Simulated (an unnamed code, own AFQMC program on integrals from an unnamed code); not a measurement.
# AlNH (quartet): AFQMC on the coupled-cluster ladder at scale of all distances = 1.507, cc-pVDZ

How near does AFQMC come to the top of the ladder for AlNH (quartet)?

The runs use the unnamed code, Gaussian basis, and an in-house AFQMC program on its integrals; all values are calculated; cc-pVDZ, frozen cores.

The runs, in order: PBE (unrestricted); r2SCAN (unrestricted); PBE0 (unrestricted); B3LYP (unrestricted); wB97M-V (unrestricted); B2PLYP (unrestricted); CCSD(T) on UHF; CCSDT(Q) on UHF; Phaseless AFQMC, CISD trial on UHF; Phaseless AFQMC, single-determinant trial on UHF; Free-projection AFQMC, first-order trial on UHF; CCSD(T) on ROHF; CCSDT(Q) on ROHF; Phaseless AFQMC, CISD trial on ROHF; Phaseless AFQMC, single-determinant trial on ROHF; Free-projection AFQMC, first-order trial on ROHF.

7 further runs of the same task are left out: 7 that didn't finish.

## (1) The geometry

The geometry derives from a PBE0/def2-TZVP stationary point (not a proven minimum). All distances are scaled together.

3 atoms, charge 0, spin multiplicity 4.

Atoms are counted from 1 here; the program's logs count them from 0.

No contacts short enough for the rule that draws bonds.

## (2) PBE (unrestricted)

in.yaml reads:

```yaml
crystal:
  periodic: [false, false, false]
  atoms:
    - {symbol: Al, position_ang: [0.000000, -0.157729, 0.930459]}
    - {symbol: N, position_ang: [0.000000, 0.162038, -1.943643]}
    - {symbol: H, position_ang: [0.000000, 1.970510, 2.102121]}
basis:
  gaussian: {orbitals: cc-pVDZ}
magnetization: {spin_polarized: true, initial_magnetization: 3}
hamiltonian: {xc: {name: PBE}}
output: {orbitals: {seedname: orbitals}}
```

Started as:

```bash
dft run in.yaml --threads 1 --pin off --events-out ev --progress --plain --max-ram 1382MiB
```

The log of the run:

```text
Functional definition: PBE
  name "PBE"
  cite "Perdew, Burke & Ernzerhof, Phys. Rev. Lett. 77, 3865 (1996) doi:10.1103/PhysRevLett.77.3865"
  parent pbe
  parameter kappa = 0.804
  parameter beta = 0.06672455060314922
  exchange = pbe_x(kappa = kappa, mu = beta*pi^2/3)
  correlation = pbe_c(beta = beta)
360 factors; integrals over basis functions are off by at most 8.9e-4 eV
mean field evaluation 1: about -8086.6058 eV, gradient 2.2e1 eV
mean field evaluation 2: about -7997.6620 eV, gradient 6.8e1 eV
mean field evaluation 4: about -8088.1572 eV, gradient 1.4e1 eV
mean field evaluation 8: about -8090.6160 eV, gradient 1.6e-1 eV
mean field evaluation 16: about -8090.6147 eV, gradient 6.6e-4 eV
mean field evaluation 32: about -8090.6066 eV, gradient 2.7e-1 eV
mean field evaluation 64: about -8090.4048 eV, gradient 1.3e0 eV
mean field -8090.61472593 eV, -297.3246071624 hartree, gradient 8.0e-6 eV, S^2 3.790570; 7 other end points of the search recorded, 0 dependent functions left out
reference -8090.61475752 eV, -297.3246083232 hartree; 12, 9 occupied and 25, 28 virtual orbitals, 360 factors
Total energy: -8090.61475752 eV, -297.3246083232 hartree
```

Run time: 2.9 s. Hardware: 1 thread of Arm Neoverse V1, shared host.

From the report: ⟨S²⟩ of the determinant 3.791 (pure quartet: 3.75).

## (3) r2SCAN (unrestricted)

in.yaml: that of step 2 with these lines changed.

```diff
@@ -9,3 +9,2 @@
 magnetization: {spin_polarized: true, initial_magnetization: 3}
-hamiltonian: {xc: {name: PBE}}
-output: {orbitals: {seedname: orbitals}}
+hamiltonian: {xc: {name: r2SCAN}}
```

Launched as before.

The log of the run, cut to the lines that bear on the results:

```text
Functional definition: r2SCAN
  name "r2SCAN"
  cite "Furness, Kaplan, Ning, Perdew & Sun, J. Phys. Chem. Lett. 11, 8208 (2020) doi:10.1021/acs.jpclett.0c02405"
  cite "Furness, Kaplan, Ning, Perdew & Sun, J. Phys. Chem. Lett. 11, 9248 (2020) doi:10.1021/acs.jpclett.0c03077"
  parent r2scan
[...]
360 factors; integrals over basis functions are off by at most 8.9e-4 eV
[...]
mean field -8094.62206177 eV, -297.4718740382 hartree, gradient 3.4e-5 eV, S^2 3.836382; 8 other end points of the search recorded, 0 dependent functions left out
reference -8094.62207397 eV, -297.4718744865 hartree; 12, 9 occupied and 25, 28 virtual orbitals, 360 factors
Total energy: -8094.62207397 eV, -297.4718744865 hartree
```

It took 6 s on 1 thread of Arm Neoverse V1, shared host.

From the report: ⟨S²⟩ of the determinant 3.836 (pure quartet: 3.75).

## (4) PBE0 (unrestricted)

in.yaml: that of step 3 with these lines changed.

```diff
@@ -9,2 +9,3 @@
 magnetization: {spin_polarized: true, initial_magnetization: 3}
-hamiltonian: {xc: {name: r2SCAN}}
+hamiltonian: {xc: {name: PBE0}}
+output: {orbitals: {seedname: orbitals}}
```

Launched as before.

The log of the run, cut to the lines that bear on the results:

```text
Functional definition: PBE0
  name "PBE0"
  cite "Adamo & Barone, J. Chem. Phys. 110, 6158 (1999) doi:10.1063/1.478522"
  cite "Perdew, Burke & Ernzerhof, Phys. Rev. Lett. 77, 3865 (1996) doi:10.1103/PhysRevLett.77.3865"
  parent pbe
[...]
360 factors; integrals over basis functions are off by at most 8.9e-4 eV
[...]
mean field -8091.29639253 eV, -297.3496579480 hartree, gradient 5.9e-5 eV, S^2 3.813305; 4 other end points of the search recorded, 0 dependent functions left out
reference -8091.29641597 eV, -297.3496588092 hartree; 12, 9 occupied and 25, 28 virtual orbitals, 360 factors
Total energy: -8091.29641597 eV, -297.3496588092 hartree
```

It took 1.6 s on 1 thread of Arm Neoverse V1, shared host.

From the report: ⟨S²⟩ of the determinant 3.813 (pure quartet: 3.75).

## (5) B3LYP (unrestricted)

in.yaml: that of step 4 with these lines changed.

```diff
@@ -9,3 +9,2 @@
 magnetization: {spin_polarized: true, initial_magnetization: 3}
-hamiltonian: {xc: {name: PBE0}}
-output: {orbitals: {seedname: orbitals}}
+hamiltonian: {xc: {name: B3LYP}}
```

The command is unchanged.

The log of the run, cut to the lines that bear on the results:

```text
Functional definition: B3LYP
  name "B3LYP"
  cite "Stephens, Devlin, Chabalowski & Frisch, J. Phys. Chem. 98, 11623 (1994) doi:10.1021/j100096a001"
  cite "Becke, Phys. Rev. A 38, 3098 (1988) doi:10.1103/PhysRevA.38.3098"
  cite "Lee, Yang & Parr, Phys. Rev. B 37, 785 (1988) doi:10.1103/PhysRevB.37.785"
  cite "Vosko, Wilk & Nusair, Can. J. Phys. 58, 1200 (1980) doi:10.1139/p80-159"
[...]
360 factors; integrals over basis functions are off by at most 8.9e-4 eV
[...]
mean field -8096.84899174 eV, -297.5537122052 hartree, gradient 5.9e-5 eV, S^2 3.804874; 4 other end points of the search recorded, 0 dependent functions left out
reference -8096.84919063 eV, -297.5537195140 hartree; 12, 9 occupied and 25, 28 virtual orbitals, 360 factors
Total energy: -8096.84919063 eV, -297.5537195140 hartree
```

Run time: 1.3 s. Hardware: 1 thread of Arm Neoverse V1, shared host.

From the report: ⟨S²⟩ of the determinant 3.805 (pure quartet: 3.75).

## (6) wB97M-V (unrestricted)

in.yaml: that of step 5 with these lines changed.

```diff
@@ -9,2 +9,3 @@
 magnetization: {spin_polarized: true, initial_magnetization: 3}
-hamiltonian: {xc: {name: B3LYP}}
+hamiltonian: {xc: {name: wB97M-V}}
+output: {orbitals: {seedname: orbitals}}
```

The command is unchanged.

The log of the run, cut to the lines that bear on the results:

```text
Functional definition: wB97M-V
  name "wB97M-V"
  cite "Mardirossian & Head-Gordon, J. Chem. Phys. 144, 214110 (2016) doi:10.1063/1.4952647"
  cite "Becke, J. Chem. Phys. 107, 8554 (1997) doi:10.1063/1.475007"
  cite "Vydrov & Van Voorhis, J. Chem. Phys. 133, 244103 (2010) doi:10.1063/1.3521275"
  # Of w^i u^j: cxij and so on, Table III.
[...]
  gx(w, u) = 1 - cx + cx01*u + cx10*w
  gss(w, u) = css00 + css04*u^4 + css10*w + css20*w^2 + css43*w^4*u^3
  gos(w, u) = cos00 + cos10*w + (cos20 + cos21*u)*w^2 + (cos60 + cos61*u)*w^6
[...]
      + integral(e_c_pw_mod_opposite_spin*gos(b97_w_opposite, b97_u_opposite)) + vv10(b, c)
360 factors; integrals over basis functions are off by at most 8.9e-4 eV
116 factors; integrals over basis functions are off by at most 1.6e-5 eV
[...]
mean field -8095.21939598 eV, -297.4938256653 hartree, gradient 2.3e-5 eV, S^2 3.771409; 2 other end points of the search recorded, 0 dependent functions left out
reference -8095.21943371 eV, -297.4938270522 hartree; 12, 9 occupied and 25, 28 virtual orbitals, 360 factors
Total energy: -8095.21943371 eV, -297.4938270522 hartree
```

Wall time 6.5 s (1 thread of Arm Neoverse V1, shared host).

From the report: ⟨S²⟩ of the determinant 3.771 (pure quartet: 3.75).

## (7) B2PLYP (unrestricted)

in.yaml: that of step 6 with these lines changed.

```diff
@@ -9,3 +9,3 @@
 magnetization: {spin_polarized: true, initial_magnetization: 3}
-hamiltonian: {xc: {name: wB97M-V}}
-output: {orbitals: {seedname: orbitals}}
+hamiltonian: {xc: {name: B2PLYP}}
+correlation: {electrons: outside_noble_gas}
```

The command is unchanged.

The log of the run, cut to the lines that bear on the results:

```text
Functional definition: B2PLYP
  name "B2PLYP"
  cite "Grimme, J. Chem. Phys. 124, 034108 (2006) doi:10.1063/1.2148954"
  cite "Becke, Phys. Rev. A 38, 3098 (1988) doi:10.1103/PhysRevA.38.3098"
  cite "Lee, Yang & Parr, Phys. Rev. B 37, 785 (1988) doi:10.1103/PhysRevB.37.785"
[...]
360 factors; integrals over basis functions are off by at most 8.9e-4 eV
[...]
mean field -8090.38477430 eV, -297.3161565957 hartree, gradient 7.3e-6 eV, S^2 3.814317; 6 other end points of the search recorded, 0 dependent functions left out
6 core orbitals not correlated: weight in the atoms' cores, before any rotation towards them, 1.000 or more for the frozen orbitals, at most 0.000 for the correlated occupied ones
reference -8090.38489904 eV, -297.3161611797 hartree; 6, 3 occupied and 25, 28 virtual orbitals, 360 factors
second order -4.37841760 eV of doubles, -0.00000000 eV of singles
Total energy: -8091.56707179 eV, -297.3596052270 hartree
```

Wall time 2.5 s (1 thread of Arm Neoverse V1, shared host).

From the report: ⟨S²⟩ of the determinant 3.814 (pure quartet: 3.75).

## (8) CCSD(T) on UHF

in.yaml: that of step 7 with these lines changed.

```diff
@@ -9,3 +9,2 @@
 magnetization: {spin_polarized: true, initial_magnetization: 3}
-hamiltonian: {xc: {name: B2PLYP}}
-correlation: {electrons: outside_noble_gas}
+correlation: {method: ccsd_t, electrons: outside_noble_gas, hamiltonian_folder: ham}
```

Same command.

The log of the run, cut to the lines that bear on the results:

```text
Functional definition: HF
  name "HF"
  cite "Fock, Z. Phys. 61, 126 (1930) doi:10.1007/BF01340294"
  parent pbe
[...]
360 factors; integrals over basis functions are off by at most 8.9e-4 eV
[...]
mean field -8076.12790943 eV, -296.7922264756 hartree, gradient 5.7e-6 eV, S^2 3.965516; 17 other end points of the search recorded, 0 dependent functions left out
determinant -8076.12790943 eV, -296.7922264756 hartree, with singles and doubles -8080.65405918 eV, -296.9585594108 hartree
determinant -8076.11471716 eV, -296.7917416683 hartree, with singles and doubles -8080.65221554 eV, -296.9584916582 hartree
determinant -8075.21917825 eV, -296.7588312206 hartree, with singles and doubles -8079.03218602 eV, -296.8989566716 hartree
determinant -8075.21356972 eV, -296.7586251108 hartree, with singles and doubles -8078.99423918 eV, -296.8975621510 hartree
[...]
determinant -8076.12790943 eV, -296.7922264756 hartree, with singles and doubles -8080.65658893 eV, -296.9586523773 hartree
determinant -8076.11471716 eV, -296.7917416683 hartree, with singles and doubles -8080.65445349 eV, -296.9585739014 hartree
determinant -8076.11035326 eV, -296.7915812981 hartree, with singles and doubles -8080.65907001 eV, -296.9587435556 hartree
determinant -8076.11035326 eV, -296.7915812981 hartree, with singles and doubles -8080.66059174 eV, -296.9587994780 hartree
6 core orbitals not correlated: weight in the atoms' cores, before any rotation towards them, 1.000 or more for the frozen orbitals, at most 0.000 for the correlated occupied ones
reference -8076.12790943 eV, -296.7922264756 hartree; 6, 3 occupied and 25, 28 virtual orbitals, 360 factors
second order -3.29751628 eV of doubles, -0.00000000 eV of singles
cycle   1  -4.52868278 eV  change   -3.3e-6 eV  update   5.7e-6
perturbative correction -0.08626799 eV, -0.0031702902 hartree
Total energy: -8080.74286020 eV, -296.9618227883 hartree
```

Wall time 4.3 s (1 thread of Arm Neoverse V1, shared host).

From the report: ⟨S²⟩ of the determinant 3.966 (pure quartet: 3.75); correlation -4.6150 eV; T1 0.052; largest double amplitude 0.16.

This run also writes the integrals to the folder ham.

## (9) CCSDT(Q) on UHF

in.yaml: that of step 8 with these lines changed.

```diff
@@ -9,2 +9,2 @@
 magnetization: {spin_polarized: true, initial_magnetization: 3}
-correlation: {method: ccsd_t, electrons: outside_noble_gas, hamiltonian_folder: ham}
+correlation: {method: ccsdt_q, electrons: outside_noble_gas}
```

Launched as before.

The log of the run, cut to the lines that bear on the results:

```text
Functional definition: HF
  name "HF"
  cite "Fock, Z. Phys. 61, 126 (1930) doi:10.1007/BF01340294"
  parent pbe
[...]
660 factors; integrals over basis functions are off by at most 1.7e-7 eV
[...]
mean field -8076.12792439 eV, -296.7922270252 hartree, gradient 5.7e-6 eV, S^2 3.965512; 17 other end points of the search recorded, 0 dependent functions left out
determinant -8076.12792439 eV, -296.7922270252 hartree, with singles and doubles -8080.65410331 eV, -296.9585610324 hartree
determinant -8076.11474572 eV, -296.7917427179 hartree, with singles and doubles -8080.65225798 eV, -296.9584932180 hartree
determinant -8075.21919985 eV, -296.7588320145 hartree, with singles and doubles -8079.03221342 eV, -296.8989576783 hartree
determinant -8075.21363813 eV, -296.7586276250 hartree, with singles and doubles -8078.99431998 eV, -296.8975651201 hartree
[...]
determinant -8076.11474572 eV, -296.7917427179 hartree, with singles and doubles -8080.65449576 eV, -296.9585754550 hartree
determinant -8076.11037345 eV, -296.7915820400 hartree, with singles and doubles -8080.65911584 eV, -296.9587452398 hartree
determinant -8076.11037345 eV, -296.7915820400 hartree, with singles and doubles -8080.66063700 eV, -296.9588011412 hartree
6 core orbitals not correlated: weight in the atoms' cores, before any rotation towards them, 1.000 or more for the frozen orbitals, at most 0.000 for the correlated occupied ones
reference -8076.12792439 eV, -296.7922270252 hartree; 6, 3 occupied and 25, 28 virtual orbitals, 660 factors
second order -3.29756140 eV of doubles, -0.00000000 eV of singles
cycle   1  -4.01185120 eV  change   -7.1e-1 eV  update   9.0e-2
[...]
cycle  33  -4.64905655 eV  change   -3.1e-7 eV  update   5.3e-7
perturbative correction -0.00464597 eV, -0.0001707363 hartree
Total energy: -8080.78162691 eV, -296.9632474383 hartree
```

Wall time 17 s (1 thread of Arm Neoverse V1, shared host).

From the report: ⟨S²⟩ of the determinant 3.966 (pure quartet: 3.75); correlation -4.6537 eV; T1 0.055; largest double amplitude 0.17.

## (10) Phaseless AFQMC, CISD trial on UHF

It reads the integrals that the CCSD(T) run on this determinant wrote.

Started as:

```bash
afqmc ham --method phaseless --trial cisd --walkers 60 --populations 1 --least-time 40 --time-step 0.005 --steps-per-block 50 --equilibration-blocks 40 --max-blocks 300 --target-error 0.00072 --factor-cut 1e-05 --start spin_pure --seed 7480 --release-times 0.24,0.51,0.99,1.62,2.4 --release-step 0.03 --release-every 4 --taylor-order 6
```

The log of the run:

```text
orbitals 31  electrons 6 3  factors 199 of 360
reference energy -296.79222648 Eh
CCSD correlation -0.16642616 Eh in 16 cycles, weight of the determinant in the CISD state 0.8254
energy of the start -296.949334 Eh
 block  time / (1/Eh)  mean weight  energy / Eh
     1     0.250  1.0011  -296.952244
     2     0.500  1.0006  -296.954438
     3     0.750  1.0007  -296.957136
     4     1.000  0.9987  -296.956976
     5     1.250  1.0006  -296.958132
     6     1.500  1.0011  -296.958126
     7     1.750  0.9993  -296.957168
     8     2.000  1.0008  -296.960342
     9     2.250  1.0014  -296.958477
    10     2.500  1.0001  -296.957399
    11     2.750  0.9988  -296.961521
    16     4.000  1.0008  -296.960600
    21     5.250  0.9992  -296.961369
    26     6.500  1.0006  -296.958389
    31     7.750  0.9982  -296.967531
    36     9.000  0.9983  -296.961058
    41    10.250  0.9988  -296.963525
    46    11.500  0.9996  -296.964553
    51    12.750  1.0026  -296.965324
    56    14.000  1.0005  -296.961911
    61    15.250  1.0001  -296.962748
    66    16.500  0.9990  -296.964336
    71    17.750  1.0020  -296.960396
    76    19.000  0.9993  -296.958319
    81    20.250  1.0006  -296.962029
    86    21.500  0.9992  -296.963926
    91    22.750  0.9963  -296.961670
    96    24.000  0.9996  -296.962705
   101    25.250  0.9991  -296.960605
   106    26.500  0.9994  -296.963551
   111    27.750  1.0014  -296.964770
   116    29.000  1.0017  -296.966208
   121    30.250  0.9984  -296.968595
   126    31.500  0.9992  -296.963292
   131    32.750  0.9998  -296.960938
   136    34.000  0.9965  -296.969790
   141    35.250  1.0011  -296.965780
   146    36.500  0.9986  -296.958506
   151    37.750  1.0006  -296.960361
   156    39.000  0.9976  -296.962983
   161    40.250  1.0002  -296.960356
   166    41.500  0.9973  -296.958120
   171    42.750  0.9972  -296.963968
   176    44.000  1.0003  -296.963464
   181    45.250  1.0014  -296.962590
   186    46.500  1.0003  -296.967401
   191    47.750  0.9995  -296.961013
   196    49.000  1.0015  -296.959693
blocks merged  error / Eh  count
     1  0.000231  160
     2  0.000284  80
     4  0.000333  40
     8  0.000315  20
    16  0.000353  10
released: time / (1/Eh)  energy / Eh  error  mean overlap
  0.24  -296.963069  0.000447  0.9893
  0.51  -296.962987  0.000416  0.9948
  0.99  -296.963014  0.000484  0.9894
  1.62  -296.963223  0.000554  0.9934
  2.40  -296.963197  0.000604  0.9958
energy -296.962688 +/- 0.000333 Eh
```

Energy -8080.7664 ± 0.0091 eV. Caveats: constraint bias not in the error.

## (11) Phaseless AFQMC, single-determinant trial on UHF

It reads the integrals that the CCSD(T) run on this determinant wrote.

Started as:

```bash
afqmc ham --method phaseless --trial hf --walkers 120 --populations 1 --least-time 40 --time-step 0.005 --steps-per-block 20 --equilibration-blocks 160 --max-blocks 600 --target-error 0.00216 --factor-cut 1e-05 --start spin_pure --seed 4945 --taylor-order 6
```

The log of the run:

```text
orbitals 31  electrons 6 3  factors 199 of 360
reference energy -296.79222648 Eh
CCSD correlation -0.16642616 Eh in 16 cycles, weight of the determinant in the CISD state 0.8254
energy of the start -296.796699 Eh
 block  time / (1/Eh)  mean weight  energy / Eh
     1     0.100  1.0006  -296.829088
     2     0.200  1.0007  -296.851173
     3     0.300  1.0003  -296.865942
     4     0.400  1.0021  -296.881066
     5     0.500  1.0017  -296.895794
     6     0.600  1.0011  -296.907267
     7     0.700  1.0008  -296.910031
     8     0.800  1.0016  -296.916923
     9     0.900  1.0017  -296.921376
    10     1.000  1.0003  -296.924955
    15     1.500  1.0004  -296.928345
    29     2.900  0.9997  -296.957160
    43     4.300  1.0015  -296.948852
    57     5.700  0.9981  -296.951723
    71     7.100  0.9979  -296.967840
    85     8.500  0.9976  -296.935781
    99     9.900  1.0004  -296.958610
   113    11.300  1.0001  -296.975093
   127    12.700  0.9985  -296.947996
   141    14.100  1.0011  -296.951680
   155    15.500  0.9994  -296.953562
   169    16.900  0.9994  -296.960747
   183    18.300  0.9998  -296.936599
   197    19.700  1.0000  -296.990999
   211    21.100  0.9997  -296.975069
   225    22.500  1.0008  -296.964075
   239    23.900  1.0005  -296.992100
   253    25.300  0.9989  -296.949335
   267    26.700  0.9992  -296.979414
   281    28.100  0.9991  -296.939741
   295    29.500  1.0006  -296.986043
   309    30.900  0.9999  -296.956493
   323    32.300  1.0000  -296.987683
   337    33.700  1.0013  -296.975946
   351    35.100  0.9988  -296.958790
   365    36.500  0.9990  -296.935115
   379    37.900  0.9994  -296.962117
   393    39.300  1.0014  -296.960760
   407    40.700  1.0008  -296.955178
   421    42.100  0.9988  -296.984883
   435    43.500  0.9996  -296.961693
   449    44.900  1.0016  -296.966820
   463    46.300  0.9998  -296.956678
   477    47.700  1.0005  -296.960595
   491    49.100  0.9993  -296.965173
   505    50.500  1.0002  -296.966595
   519    51.900  1.0004  -296.948780
   533    53.300  0.9991  -296.950859
   547    54.700  0.9994  -296.956620
blocks merged  error / Eh  count
     1  0.000675  400
     2  0.000900  200
     4  0.001152  100
     8  0.001421  50
    16  0.001816  25
    32  0.001555  12
energy -296.961831 +/- 0.001816 Eh
```

Energy -8080.7431 ± 0.0494 eV. The run doesn't count as converged. Caveats: constraint bias not in the error; error not settled.

## (12) Free-projection AFQMC, first-order trial on UHF (settings varied)

It reads the integrals that the CCSD(T) run on this determinant wrote.

Started as:

```bash
afqmc ham --method free --trial mp1 --walkers 50 --time-step 0.08 --max-blocks 30 --target-error 0.00144 --factor-cut 1e-05 --seed 3595 --times 0.0,0.4,0.8,1.6,2.4 --taylor-order 6
```

The log of the run:

```text
orbitals 31  electrons 6 3  factors 199 of 360
reference energy -296.79222648 Eh
CCSD correlation -0.16642616 Eh in 16 cycles, weight of the determinant in the CISD state 0.8254
repeat  energy at the last time / Eh  error
    10  -296.962238  0.001293
    20  -296.961662  0.001099
    30  -296.960895  0.001004
time / (1/Eh)  energy / Eh  error  mean overlap
  0.00  -296.960327  0.000527  1.0941
  0.40  -296.961108  0.000650  1.0972
  0.80  -296.961988  0.000712  1.0950
  1.60  -296.960303  0.000693  1.1157
  2.40  -296.960895  0.001004  1.1305
energy -296.960895 +/- 0.001004 Eh
```

Energy -8080.7176 ± 0.0273 eV. Caveats: remainder of the start not in the error; start is not spin pure.

(Continued in part 2 of 2.)
